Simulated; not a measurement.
Values for one crystal, relaxed and computed with PBE (plane waves, PAW); other levels are named.

Volume per atom: 36.51 Å³
Electronic character: no gap, with almost no states at the Fermi level (zero-gap or semimetallic)
Bulk modulus (Birch–Murnaghan fit): 36.7 GPa
Pressure derivative B′: 4.9
Formation energy from the elements (no fitted shifts): -0.13 eV/atom
Density of states at the Fermi level: 0.00 states/eV per atom (mean over ±0.08 eV)

Q: Which of these materials gives this?
A) IrO2, fluorite
B) HgTe, P-6m2 (Hg on 1a, Te on 1f)
C) InSb, zinc blende
D) TiSi2, Cmcm (Ti on 4c, Si on 4c, Si on 4c)

A: C, InSb, zinc blende

Space group F-43m (zinc blende). The PBE relaxation kept the symmetry of its start. The measured gap is 0.26 eV (E0, Γ; static lattice; as given in arXiv:2302.06325), which this level misses. The references are the lowest solids computed at this level, not always the standard phases. Scalar-relativistic: spin–orbit coupling is off unless named, which matters more the heavier the elements.

Potentials: the later of the program's two PAW sets.
